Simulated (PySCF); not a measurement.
# OF (Oxygen monofluoride): UTPSS/aug-cc-pVTZ

Aim: the vertical electron affinity of OF (Oxygen monofluoride) at UTPSS/aug-cc-pVTZ, from 2 runs. The job is set up through a Python script.

The results are computed with PySCF 2.14.0.

1 further run of the same task is left out (set aside as unsound or not needed). Runs told in other sessions of the task aren't counted.

## (1) The system as given

OF has 2 atoms, charge 0, and is taken as a doublet. SMILES: `[O]F`. The shape is that of a GFN2-xTB optimisation.

Bond lengths: O1–F2 1.298 Å.

## (2) A single-point energy at UTPSS/aug-cc-pVTZ

Input file run.py:

```python
from pyscf import gto, dft

mol = gto.M(
    atom='''
O      0.000000     0.000000     0.000000
F      0.000000     0.000000     2.453715
''',
    basis='aug-cc-pvtz',
    unit='bohr',
    spin=1,
    max_memory=1860,
    verbose=4,
)

mf = dft.UKS(mol)
mf.xc = 'tpss'
mf.conv_tol = 1e-10
mf.grids.level = 5
mf.kernel()
if not mf.converged:
    mf = mf.newton().run(mf.mo_coeff, mf.mo_occ)

e_final = mf.e_tot
print('Final energy', e_final)
```

Command:

```bash
$ OMP_NUM_THREADS=1 python run.py
```

What it wrote:

```text
PySCF version 2.14.0

[INPUT] num. atoms = 2
[INPUT] num. electrons = 17
[INPUT] charge = 0
[INPUT] spin (= nelec alpha-beta = 2S) = 1
[INPUT] symmetry False subgroup None
[INPUT] Mole.unit = bohr
[INPUT] Symbol           X                Y                Z      unit          X                Y                Z       unit  Magmom
[INPUT]  1 O      0.000000000000   0.000000000000   0.000000000000 AA    0.000000000000   0.000000000000   0.000000000000 Bohr   0.0
[INPUT]  2 F      0.000000000000   0.000000000000   1.298450060093 AA    0.000000000000   0.000000000000   2.453715000000 Bohr   0.0

nuclear repulsion = 29.3432611366846
number of shells = 26
number of NR pGTOs = 116
number of NR cGTOs = 92
basis = aug-cc-pvtz
ecp = {}

******** <class 'pyscf.dft.uks.UKS'> ********
method = UKS
initial guess = minao
damping factor = 0
level_shift factor = 0
DIIS = <class 'pyscf.scf.diis.CDIIS'>
diis_start_cycle = 1
diis_space = 8
diis_damp = 0
SCF conv_tol = 1e-10
SCF conv_tol_grad = None
SCF max_cycles = 50
direct_scf = True
direct_scf_tol = 1e-13
number electrons alpha = 9  beta = 8
XC library pyscf.dft.libxc version 7.0.0
    S. Lehtola, C. Steigemann, M. J.T. Oliveira, and M. A.L. Marques.,  SoftwareX 7, 1–5 (2018)
XC functionals = tpss
    J. Tao, J. P. Perdew, V. N. Staroverov, and G. E. Scuseria.,  Phys. Rev. Lett. 91, 146401 (2003)
    J. Tao, J. P. Perdew, V. N. Staroverov, and G. E. Scuseria.,  Phys. Rev. Lett. 91, 146401 (2003)
radial grids:
    Treutler-Ahlrichs [JCP 102, 346 (1995); DOI:10.1063/1.469408] (M4) radial grids

becke partition: Becke, JCP 88, 2547 (1988); DOI:10.1063/1.454033
pruning grids: <function nwchem_prune>
grids dens level: 5
symmetrized grids: False
atomic radii adjust function: <function treutler_atomic_radii_adjust>
small_rho_cutoff = 0
Set gradient conv threshold to 1e-05
tot grids = 86856
init E= -175.16075741829
[... the frontier-level lines of each cycle are left out ...]


cycle= 1 E= -174.952231556214  delta_E= 0.209  |g|= 0.214  |ddm|= 0.811
cycle= 2 E= -174.928077799397  delta_E= 0.0242  |g|= 0.342  |ddm|= 0.245
cycle= 3 E= -174.960769434615  delta_E= -0.0327  |g|= 0.153  |ddm|= 0.184
cycle= 4 E= -174.967677024203  delta_E= -0.00691  |g|= 0.0202  |ddm|= 0.0597
cycle= 5 E= -174.967797553363  delta_E= -0.000121  |g|= 0.00178  |ddm|= 0.00895
cycle= 6 E= -174.967799209267  delta_E= -1.66e-06  |g|= 0.0013  |ddm|= 0.00198
cycle= 7 E= -174.967799693874  delta_E= -4.85e-07  |g|= 0.000468  |ddm|= 0.000723
cycle= 8 E= -174.967799788565  delta_E= -9.47e-08  |g|= 6.73e-05  |ddm|= 0.000315
cycle= 9 E= -174.967799791177  delta_E= -2.61e-09  |g|= 9.78e-06  |ddm|= 6.44e-05
cycle= 10 E= -174.967799791235  delta_E= -5.84e-11  |g|= 3.33e-06  |ddm|= 1.16e-05
Extra cycle  E= -174.967799791215  delta_E= 2.01e-11  |g|= 8.8e-06  |ddm|= 4.87e-06
converged SCF energy = -174.967799791215  <S^2> = 0.75271876  2S+1 = 2.0027169
Final energy -174.96779979121484
```

It took 11 s on 1 thread of Intel Xeon 6975P-C (Granite Rapids), shared host; peak memory 0.48 GiB.

## (3) The singlet anion at the same level

Input file input.xyz:

```xyz
2

O      0.000000     0.000000     0.000000
F      0.000000     0.000000     1.298450
```

Input file job.py:

```python
from pyscf import gto, dft

mol = gto.Mole()
mol.atom = 'input.xyz'
mol.basis = 'aug-cc-pvtz'
mol.max_memory = 1860
mol.verbose = 4
mol.charge = -1
mol.build()

mf = dft.RKS(mol, xc='tpss')
mf.grids.level = 5
mf.conv_tol = 1e-10
mf.kernel()
if not mf.converged:
    mf = mf.newton().run(mf.mo_coeff, mf.mo_occ)

etot = mf.e_tot
print(f'total energy: {etot:.8f} hartree')
```

Command:

```bash
$ OMP_NUM_THREADS=1 python job.py
```

What it wrote:

```text
PySCF version 2.14.0

[INPUT] num. atoms = 2
[INPUT] num. electrons = 18
[INPUT] charge = -1
[INPUT] spin (= nelec alpha-beta = 2S) = 0
[INPUT] symmetry False subgroup None
[INPUT] Mole.unit = angstrom
[INPUT] Symbol           X                Y                Z      unit          X                Y                Z       unit  Magmom
[INPUT]  1 O      0.000000000000   0.000000000000   0.000000000000 AA    0.000000000000   0.000000000000   0.000000000000 Bohr   0.0
[INPUT]  2 F      0.000000000000   0.000000000000   1.298450000000 AA    0.000000000000   0.000000000000   2.453714886442 Bohr   0.0

nuclear repulsion = 29.3432624946975
number of shells = 26
number of NR pGTOs = 116
number of NR cGTOs = 92
basis = aug-cc-pvtz
ecp = {}

******** <class 'pyscf.dft.rks.RKS'> ********
method = RKS
initial guess = minao
damping factor = 0
level_shift factor = 0
DIIS = <class 'pyscf.scf.diis.CDIIS'>
diis_start_cycle = 1
diis_space = 8
diis_damp = 0
SCF conv_tol = 1e-10
SCF conv_tol_grad = None
SCF max_cycles = 50
direct_scf = True
direct_scf_tol = 1e-13
XC library pyscf.dft.libxc version 7.0.0
    S. Lehtola, C. Steigemann, M. J.T. Oliveira, and M. A.L. Marques.,  SoftwareX 7, 1–5 (2018)
XC functionals = tpss
    J. Tao, J. P. Perdew, V. N. Staroverov, and G. E. Scuseria.,  Phys. Rev. Lett. 91, 146401 (2003)
    J. Tao, J. P. Perdew, V. N. Staroverov, and G. E. Scuseria.,  Phys. Rev. Lett. 91, 146401 (2003)
radial grids:
    Treutler-Ahlrichs [JCP 102, 346 (1995); DOI:10.1063/1.469408] (M4) radial grids

becke partition: Becke, JCP 88, 2547 (1988); DOI:10.1063/1.454033
pruning grids: <function nwchem_prune>
grids dens level: 5
symmetrized grids: False
atomic radii adjust function: <function treutler_atomic_radii_adjust>
small_rho_cutoff = 0
Set gradient conv threshold to 1e-05
Initial guess from minao.
tot grids = 86856
init E= -175.160757503722
  HOMO = -0.29454999830657  LUMO = -0.0374070816365446  gap/eV = 6.99722
cycle= 1 E= -174.887603346889  delta_E= 0.273  |g|= 0.767  |ddm|= 1.09

WARN: HOMO 0.274517060740303 == LUMO 0.274517060740331

cycle= 2 E= -171.877752850904  delta_E= 3.01  |g|=  2.8  |ddm|=  107
  HOMO = 0.0422755647390327  LUMO = 0.204601165179923  gap/eV = 4.41710
cycle= 3 E= -174.994144718853  delta_E= -3.12  |g|= 0.333  |ddm|=  107
  HOMO = 0.080771855816486  LUMO = 0.205917018500175  gap/eV = 3.40537
cycle= 4 E= -175.007304445066  delta_E= -0.0132  |g|= 0.26  |ddm|= 0.249
  HOMO = 0.106233291046748  LUMO = 0.212206681446593  gap/eV = 2.88368
cycle= 5 E= -175.015426051402  delta_E= -0.00812  |g|= 0.108  |ddm|= 0.224
  HOMO = 0.1089428780029  LUMO = 0.21133630511024  gap/eV = 2.78627
cycle= 6 E= -175.017147795021  delta_E= -0.00172  |g|= 0.00968  |ddm|= 0.0496
  HOMO = 0.107352974540337  LUMO = 0.211100306576359  gap/eV = 2.82311
cycle= 7 E= -175.0171684618  delta_E= -2.07e-05  |g|= 0.00139  |ddm|= 0.0111
  HOMO = 0.107178993946003  LUMO = 0.211024148019098  gap/eV = 2.82577
cycle= 8 E= -175.017168833525  delta_E= -3.72e-07  |g|= 0.000205  |ddm|= 0.00152
  HOMO = 0.107184800948618  LUMO = 0.211031408140876  gap/eV = 2.82581
cycle= 9 E= -175.01716884161  delta_E= -8.09e-09  |g|= 3.66e-05  |ddm|= 0.000152
  HOMO = 0.107180643049279  LUMO = 0.211030209644635  gap/eV = 2.82589
cycle= 10 E= -175.017168841874  delta_E= -2.64e-10  |g|= 2.75e-06  |ddm|= 3.23e-05
  HOMO = 0.107179873135921  LUMO = 0.211030068390269  gap/eV = 2.82591
cycle= 11 E= -175.017168841875  delta_E= -1.31e-12  |g|= 2.64e-07  |ddm|= 4.04e-06
  HOMO = 0.107179821163327  LUMO = 0.211030036874517  gap/eV = 2.82591
Extra cycle  E= -175.017168841875  delta_E= -3.98e-13  |g|= 5.56e-07  |ddm|= 5.53e-07
converged SCF energy = -175.017168841875
total energy: -175.01716884 hartree
```

Wall time 8.4 s (1 thread of Intel Xeon 6975P-C (Granite Rapids), shared host); peak memory 0.47 GiB.

## (4) What came out

At UTPSS/aug-cc-pVTZ:

| quantity | value |
| --- | --- |
| doublet OF: total energy | -174.96780 Eh |
| doublet OF: dipole moment | 0.27 D |
| doublet OF: HOMO energy (highest over α and β) | -7.09 eV |
| doublet OF: LUMO energy (lowest over α and β) | -5.93 eV |
| doublet OF: ⟨S²⟩ | 0.753 |
| singlet anion: total energy | -175.01717 Eh |
| singlet anion: HOMO energy | 2.92 eV |
| singlet anion: LUMO energy | 5.74 eV |
| singlet anion: HOMO–LUMO gap (to an unbound level, set by the basis) | 2.83 eV |
| vertical electron affinity (to the singlet anion) | 1.343 eV |

What this shows: At fixed nuclei the extra electron is bound by 1.34 eV (31 kcal/mol). The HOMO (singlet anion) lies at positive energy, 2.92 eV, from the functional's self-interaction, a short basis or an electron that isn't bound; only total energies against the neutral tell.
